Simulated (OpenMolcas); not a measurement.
**TPSS0/cc-pVTZ (RICD fitting) run of C3H8 (propane)**

What is the vertical electron affinity of C3H8 (propane) at TPSS0/cc-pVTZ (RICD fitting)? 

The calculation is run with OpenMolcas 26.06.

**Experimental background.**

From NIST CCCBDB, for the gas: dipole moment 0.08 D.

How close the calculation comes is told below.

### Step 1. Starting point

C3H8: 11 atoms, total charge 0, spin state singlet. SMILES: `CCC`. The shape is that of a PBE0-D4/def2-TZVP optimisation.

Bond lengths: C1–C2 1.519 Å, C2–C3 1.519 Å, C1–H4 1.094 Å, C1–H5 1.094 Å, C1–H6 1.093 Å, C2–H7 1.095 Å, C2–H8 1.095 Å, C3–H9 1.093 Å, C3–H10 1.094 Å, C3–H11 1.094 Å. Some angles: C1–C2–C3 112.7°, C1–C2–H7 109.5°, C1–C2–H8 109.5°, C3–C2–H7 109.5°, C3–C2–H8 109.5°, C2–C1–H4 111.1°, C2–C1–H5 111.1°, C2–C1–H6 111.7°, C2–C3–H9 111.7°, C2–C3–H10 111.0°.

### Step 2. The energy at TPSS0/cc-pVTZ (RICD fitting)

The input, struct.xyz:

```xyz
11

C     -0.832500     0.724300    -0.658500
C     -0.124000     0.185100     0.572600
C      0.924300    -0.861400     0.234500
H     -1.340400    -0.077400    -1.202300
H     -0.122300     1.189000    -1.348600
H     -1.581700     1.475200    -0.396800
H      0.347000     1.012100     1.114700
H     -0.861000    -0.244700     1.259400
H      1.423000    -1.237800     1.130800
H      1.692700    -0.448800    -0.425700
H      0.475000    -1.715700    -0.280200
```

The input, job.inp:

```
&GATEWAY
BASLIB
$CurrDir
COORD
struct.xyz
BASIS
cc-pVTZ
GROUP
NoSym
RICD
&SEWARD
&SCF
KSDFT
HYB_MGGA_XC_TPSS0
PRORBITALS
0
```

The basis set cc-pVTZ is read from a file made from the Basis Set Exchange's data (not shown).

Command:

```bash
$ export MOLCAS_MEM=1860
$ pymolcas job.inp > job.log
```

Log (excerpt; [...] marks lines left out):

```text
--- Start Module: gateway ---
[...]
--- Stop Module: gateway /rc=_RC_ALL_IS_WELL_ ---
--- Start Module: seward ---
[...]
      Basis functions          202
--- Stop Module: seward /rc=_RC_ALL_IS_WELL_ ---
[...]
--- Start Module: scf ---
[...]
       Convergence after  11 Iterations
[...]
::    Total KS-DFT energy                            -119.1829851037
[...]
      Total spin, S                                     0.0000000000
[...]
      Total electronic charge=   26.000000
      Total            charge=   -0.000000
[...]
      Dipole Moment (debye):
      Origin of the operator (angstrom)=   -0.0080    0.0120    0.0371
                   X= -1.6639E-02               Y=  2.4753E-02               Z=  7.6406E-02           Total=  8.2021E-02
      Quadrupole Moment (debye*angstrom):
[...]
--- Stop Module: scf /rc=_RC_ALL_IS_WELL_ ---
[...]
```

It took 59 s on 1 thread of Arm Neoverse V1, shared host; peak memory 0.21 GiB.

### Step 3. The doublet anion

struct.xyz is that of step 2.

The input, job.inp:

```
&GATEWAY
  BasLib
  $CurrDir
  Coord
  struct.xyz
  Basis
  cc-pVTZ
  Group
  NoSym
  RICD

&SEWARD

&SCF
  UHF
  Charge
  -1
  Spin
  2
  KSDFT
  HYB_MGGA_XC_TPSS0
  PrOrbitals
  0
```

The basis set cc-pVTZ is read from a file made from the Basis Set Exchange's data (not shown).

Command:

```bash
$ export MOLCAS_MEM=1860
$ pymolcas job.inp > job.log
```

Log (excerpt; [...] marks lines left out):

```text
--- Start Module: gateway ---
[...]
--- Stop Module: gateway /rc=_RC_ALL_IS_WELL_ ---
--- Start Module: seward ---
[...]
      Basis functions          202
--- Stop Module: seward /rc=_RC_ALL_IS_WELL_ ---
[...]
--- Start Module: scf ---
[...]
       Convergence after  16 Iterations
[...]
::    Total KS-DFT energy                            -119.0747651231
[...]
      Total spin, S                                     0.5004466938
[...]
      Total electronic charge=   27.000000
      Total            charge=   -1.000000
[...]
      Dipole Moment (debye):
      Origin of the operator (angstrom)=   -0.0080    0.0120    0.0371
                   X=  1.9897E-02               Y= -3.0289E-02               Z= -9.4200E-02           Total=  1.0093E-01
      Center of Charge (angstrom)
[...]
--- Stop Module: scf /rc=_RC_ALL_IS_WELL_ ---
[...]
```

It took 2.7 min on 1 thread of Arm Neoverse V1, shared host; peak memory 0.21 GiB.

### Step 4. What came out

At TPSS0/cc-pVTZ (RICD fitting):

| quantity | value |
| --- | --- |
| singlet C3H8: total energy | -119.18299 Eh |
| singlet C3H8: dipole moment | 0.08 D |
| singlet C3H8: HOMO energy | -9.29 eV |
| singlet C3H8: LUMO energy | 1.54 eV |
| singlet C3H8: HOMO–LUMO gap | 10.82 eV |
| doublet anion: total energy | -119.07477 Eh |
| doublet anion: HOMO energy (highest over α and β) | 4.25 eV |
| doublet anion: LUMO energy (lowest over α and β) | 5.77 eV |
| doublet anion: ⟨S²⟩ | 0.751 |
| vertical electron affinity (to the doublet anion) | -2.945 eV |

**Reading.** This program's gradients are faulty for this kind of reference, so any forces in the log (doublet anion) can't be trusted; the energy can. The anion lies 2.94 eV (284 kJ/mol) above the neutral: the electron isn't bound at this level, and such a value depends on the basis. Without diffuse functions anions come out too high. Mulliken charges (singlet C3H8) run from -0.24 on C1 to +0.08 on H6. At TPSS0/cc-pVTZ: Experiment gives 0.08 D for the dipole moment (NIST CCCBDB), so the computed value is within 0.01 D. The HOMO (doublet anion) lies at positive energy, 4.25 eV; only total energies tell whether the electron is bound.
